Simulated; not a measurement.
# AlH₂+ (triplet): the correlation ladder at distance Al1–H2 = 1.887 Å, cc-pVTZ, part 2 of 2

Gaussian basis; cc-pVTZ, core rule «outside noble gas», up to 5 orbitals frozen.

## Step 10: CASSCF and NEVPT2, 4 electrons in 4 orbitals

File in.yaml:

```yaml
crystal:
  periodic: [false, false, false]
  atoms:
    - {symbol: Al, position_ang: [0.000000, -0.002992, -0.106980]}
    - {symbol: H, position_ang: [0.000000, 0.982664, 1.502135]}
    - {symbol: H, position_ang: [0.000000, -0.902571, 1.361611]}
basis:
  gaussian: {orbitals: cc-pVTZ}
total_charge: 1
magnetization: {spin_polarized: false, initial_magnetization: 2}
correlation: {method: sc_nevpt2, electrons: outside_noble_gas, active_space: {window: {electrons: 4, orbitals: 4}}}
```

Run with:

```bash
dft run in.yaml --threads 1 --pin off --events-out ev --progress --plain --max-ram 2393MiB
```

What it wrote:

```text
Functional definition: HF
  name "HF"
  cite "Fock, Z. Phys. 61, 126 (1930) doi:10.1007/BF01340294"
  parent pbe
  exchange = exact_x
  correlation = 0
367 factors; integrals over basis functions are off by at most 9.2e-4 eV
mean field evaluation 1: about -6603.3763 eV, gradient 5.5e0 eV
mean field evaluation 2: about -6603.3788 eV, gradient 5.5e0 eV
mean field evaluation 4: about -6603.7794 eV, gradient 7.6e-1 eV
mean field evaluation 8: about -6603.8187 eV, gradient 1.5e-1 eV
mean field evaluation 16: about -6603.8203 eV, gradient 1.0e-6 eV
mean field -6603.82026463 eV, -242.6859184950 hartree, gradient 1.0e-6 eV, S^2 2.000000; 0 other end points of the search recorded, 0 dependent functions left out
reference -6603.82026463 eV, -242.6859184950 hartree; 8, 6 occupied and 54, 56 virtual orbitals, 367 factors
state -6604.39794640 eV, -242.7071479084 hartree
state -6604.39794640 eV, -242.7071479084 hartree; corrected -6605.22709325 eV, -242.7376184933 hartree
Total energy: -6605.22709325 eV, -242.7376184933 hartree
```

Run time: 1.4 s. Hardware: 1 thread of Intel Xeon Platinum 8259CL at 2.50GHz, shared host.

From the report: 36 determinants; active occupations 1.97, 1.00, 1.00, 0.03.

## Step 11: CASSCF and MRCISD+Q, 4 electrons in 6 orbitals

Edit in.yaml of step 10 so:

```diff
@@ -10,2 +10,2 @@
 magnetization: {spin_polarized: false, initial_magnetization: 2}
-correlation: {method: sc_nevpt2, electrons: outside_noble_gas, active_space: {window: {electrons: 4, orbitals: 4}}}
+correlation: {method: fic_mrcisd_q, electrons: outside_noble_gas, active_space: {window: {electrons: 4, orbitals: 6}, shells: [{species: Al, l: s, shell: 3}, {species: Al, l: p, shell: 3}, {species: H, l: s, shell: 1}]}}
```

Launched as before.

What it wrote (excerpt; [...] marks lines left out):

```text
Functional definition: HF
  name "HF"
  cite "Fock, Z. Phys. 61, 126 (1930) doi:10.1007/BF01340294"
  parent pbe
[...]
749 factors; integrals over basis functions are off by at most 1.9e-7 eV
[...]
mean field -6603.82027047 eV, -242.6859187098 hartree, gradient 1.1e-6 eV, S^2 2.000000; 0 other end points of the search recorded, 0 dependent functions left out
reference -6603.82027047 eV, -242.6859187098 hartree; 8, 6 occupied and 54, 56 virtual orbitals, 749 factors
state -6604.88217426 eV, -242.7249429543 hartree
contracted CI cycle   1: correlation 0.00000000 eV, 0.0000000000 hartree, residual 6.77e0 eV
contracted CI cycle   2: correlation -0.75347795 eV, -0.0276898039 hartree, residual 1.68e0 eV
contracted CI cycle   3: correlation -0.79226593 eV, -0.0291152360 hartree, residual 3.76e-1 eV
contracted CI cycle   4: correlation -0.79432715 eV, -0.0291909842 hartree, residual 1.01e-1 eV
contracted CI cycle   5: correlation -0.79445236 eV, -0.0291955858 hartree, residual 2.30e-2 eV
contracted CI cycle   6: correlation -0.79445946 eV, -0.0291958467 hartree, residual 5.94e-3 eV
contracted CI cycle   7: correlation -0.79445991 eV, -0.0291958633 hartree, residual 1.41e-3 eV
contracted CI cycle   8: correlation -0.79445994 eV, -0.0291958642 hartree, residual 3.84e-4 eV
state -6604.88217426 eV, -242.7249429543 hartree; corrected -6605.69336249 eV, -242.7547535716 hartree
Total energy: -6605.69336249 eV, -242.7547535716 hartree
Checks for a lower state left out: starts, orbital_swaps
```

It took 2.5 s on 1 thread of Intel Xeon Platinum 8259CL at 2.50GHz, shared host.

From the report: 125 determinants; active occupations 1.93, 1.00, 0.99, 0.03, 0.03, 0.02.

## Step 12: CASSCF and NEVPT2, 4 electrons in 6 orbitals

File in.yaml:

```yaml
crystal:
  periodic: [false, false, false]
  atoms:
    - {symbol: Al, position_ang: [0.000000, -0.002992, -0.106980]}
    - {symbol: H, position_ang: [0.000000, 0.982664, 1.502135]}
    - {symbol: H, position_ang: [0.000000, -0.902571, 1.361611]}
basis:
  gaussian: {orbitals: cc-pVTZ}
total_charge: 1
magnetization: {spin_polarized: false, initial_magnetization: 2}
correlation: {method: sc_nevpt2, electrons: outside_noble_gas, active_space: {window: {electrons: 4, orbitals: 6}, shells: [{species: Al, l: s, shell: 3}, {species: Al, l: p, shell: 3}, {species: H, l: s, shell: 1}]}}
```

Same command.

What it wrote:

```text
Functional definition: HF
  name "HF"
  cite "Fock, Z. Phys. 61, 126 (1930) doi:10.1007/BF01340294"
  parent pbe
  exchange = exact_x
  correlation = 0
749 factors; integrals over basis functions are off by at most 1.9e-7 eV
mean field evaluation 1: about -6603.3761 eV, gradient 5.5e0 eV
mean field evaluation 2: about -6603.3787 eV, gradient 5.5e0 eV
mean field evaluation 4: about -6603.7794 eV, gradient 7.6e-1 eV
mean field evaluation 8: about -6603.8187 eV, gradient 1.5e-1 eV
mean field evaluation 16: about -6603.8203 eV, gradient 1.1e-6 eV
mean field -6603.82027047 eV, -242.6859187098 hartree, gradient 1.1e-6 eV, S^2 2.000000; 0 other end points of the search recorded, 0 dependent functions left out
reference -6603.82027047 eV, -242.6859187098 hartree; 8, 6 occupied and 54, 56 virtual orbitals, 749 factors
state -6604.88217426 eV, -242.7249429543 hartree
state -6604.88217426 eV, -242.7249429543 hartree; corrected -6605.46791797 eV, -242.7464686386 hartree
Total energy: -6605.46791797 eV, -242.7464686386 hartree
Checks for a lower state left out: starts, orbital_swaps
```

Wall time 1.4 s (1 thread of Intel Xeon Platinum 8259CL at 2.50GHz, shared host).

From the report: 125 determinants; active occupations 1.93, 1.00, 0.99, 0.03, 0.03, 0.02.

## Step 13: Full CI

File in.yaml:

```yaml
crystal:
  periodic: [false, false, false]
  atoms:
    - {symbol: Al, position_ang: [0.000000, -0.002992, -0.106980]}
    - {symbol: H, position_ang: [0.000000, 0.982664, 1.502135]}
    - {symbol: H, position_ang: [0.000000, -0.902571, 1.361611]}
basis:
  gaussian: {orbitals: cc-pVTZ}
total_charge: 1
magnetization: {spin_polarized: false, initial_magnetization: 2}
correlation: {method: fci, electrons: outside_noble_gas}
```

Same command.

What it wrote:

```text
Functional definition: HF
  name "HF"
  cite "Fock, Z. Phys. 61, 126 (1930) doi:10.1007/BF01340294"
  parent pbe
  exchange = exact_x
  correlation = 0
749 factors; integrals over basis functions are off by at most 1.9e-7 eV
mean field evaluation 1: about -6603.3761 eV, gradient 5.5e0 eV
mean field evaluation 2: about -6603.3787 eV, gradient 5.5e0 eV
mean field evaluation 4: about -6603.7794 eV, gradient 7.6e-1 eV
mean field evaluation 8: about -6603.8187 eV, gradient 1.5e-1 eV
mean field evaluation 16: about -6603.8203 eV, gradient 1.1e-6 eV
mean field -6603.82027047 eV, -242.6859187098 hartree, gradient 1.1e-6 eV, S^2 2.000000; 0 other end points of the search recorded, 0 dependent functions left out
5 core orbitals not correlated: weight in the atoms' cores, before any rotation towards them, 1.000 or more for the frozen orbitals, at most 0.000 for the correlated occupied ones
reference -6603.82027047 eV, -242.6859187098 hartree; 3, 1 occupied and 54, 56 virtual orbitals, 749 factors
state -6605.69974747 eV, -242.7549882153 hartree
Total energy: -6605.69974747 eV, -242.7549882153 hartree
```

Wall time 7.5 s (1 thread of Intel Xeon Platinum 8259CL at 2.50GHz, shared host); peak memory 0.27 GiB.

From the report: 1,292,040 determinants, symmetry A'.

## Step 14: How many determinants matter

Natural occupations of the FCI state about the gap (report; correlated orbitals 1 to 10): 1.921, 0.997, 0.984, 0.028, 0.024, 0.016, 0.008, 0.004, 0.004, 0.003. The count of effectively unpaired electrons, Σ n²(2 − n)², is 2.03; a single determinant of this spin has 2.

## Step 15: The ladder

The yardstick is full CI for this spin, exact in this basis with these frozen cores. Rows without a time come out of other runs: HF, MP2 and CCSD of CCSD(T), CCSDT of CCSDT(Q), CASSCF and MRCISD of the multireference runs.

Differences are taken before rounding.

| method | energy from the lowest RHF (kJ/mol) | from FCI (kJ/mol) | time |
| --- | --- | --- | --- |
| RHF | 0.0 | +181.3 |  |
| UHF | -27.0 | +154.3 |  |
| RMP2 | -131.8 | +49.6 |  |
| UMP2 | -133.1 | +48.2 |  |
| CISD | -176.6 | +4.7 | 1.3 s |
| RCCSD | -175.9 | +5.5 |  |
| UCCSD | -176.9 | +4.4 |  |
| RCCSD(T) | -180.0 | +1.4 | 1.5 s |
| UCCSD(T) | -180.1 | +1.2 | 1.3 s |
| BCCD(T) | -180.0 | +1.4 | 1.9 s |
| RCCSDT | -181.3 | +0.1 |  |
| UCCSDT | -181.4 | -0.1 |  |
| RCCSDT(Q) | -181.3 | 0.0 | 15 s |
| UCCSDT(Q) | -181.5 | -0.1 | 14 s |
| CASSCF pair | -55.7 | +125.6 |  |
| NEVPT2 pair | -135.7 | +45.6 | 1.4 s |
| MRCISD pair | -174.6 | +6.8 |  |
| MRCISD+Q pair | -180.3 | +1.0 | 1.8 s |
| CASSCF valence | -102.5 | +78.9 |  |
| NEVPT2 valence | -159.0 | +22.4 | 1.4 s |
| MRCISD valence | -179.1 | +2.2 |  |
| MRCISD+Q valence | -180.7 | +0.6 | 2.5 s |
| FCI | -181.3 | 0 | 7.5 s |

Among the levels timed on like hardware and quicker than the yardstick, those that no quicker one beats, quickest first: UCCSD(T) (1.3 s, +1.2 kJ/mol); MRCISD+Q pair (1.8 s, +1.0 kJ/mol); MRCISD+Q valence (2.5 s, +0.6 kJ/mol).

## Step 16: Results

The summary covers parts 1 to 2.

```
                         quantity                                                                                                               value
         FCI below the RHF energy                                                                                                          -1.8795 eV
                    RMP2 from FCI                                                                                                        +49.6 kJ/mol
                    UMP2 from FCI                                                                                                        +48.2 kJ/mol
                   RCCSD from FCI                                                                                                         +5.5 kJ/mol
                RCCSD(T) from FCI                                                                                                         +1.4 kJ/mol
                UCCSD(T) from FCI                                                                                                         +1.2 kJ/mol
               RCCSDT(Q) from FCI                                                                                                          0.0 kJ/mol
               UCCSDT(Q) from FCI                                                                                                         -0.1 kJ/mol
             NEVPT2 pair from FCI                                                                                                        +45.6 kJ/mol
           MRCISD+Q pair from FCI                                                                                                         +1.0 kJ/mol
          NEVPT2 valence from FCI                                                                                                        +22.4 kJ/mol
levels within 1 kcal/mol (43 meV)  RCCSD(T), UCCSD(T), BCCD(T), RCCSDT, UCCSDT, RCCSDT(Q), UCCSDT(Q), MRCISD+Q pair, MRCISD valence, MRCISD+Q valence
                    T1 diagnostic                                                                                                               0.053
   effectively unpaired electrons                                                                                                                2.03
```

In words: RCCSD(T) lands +1.4 kJ/mol from the yardstick (0.8 % of the correlation energy). The occupations are near whole numbers, but T1 = 0.053 shows that the orbitals relax strongly. Of the multireference levels listed MRCISD+Q valence comes nearest in total energy (+0.6 kJ/mol), which doesn't show that its space is the better one. These misses are within one basis, not against nature; the frozen cores of restricted and unrestricted runs differ, which can shift their rows.

For cost: MRCISD+Q valence gets within 0.6 kJ/mol in 2.5 s, where FCI took 7.5 s; the quickest level in the cost chart, UCCSD(T), takes 1.3 s and misses by 1.2 kJ/mol.
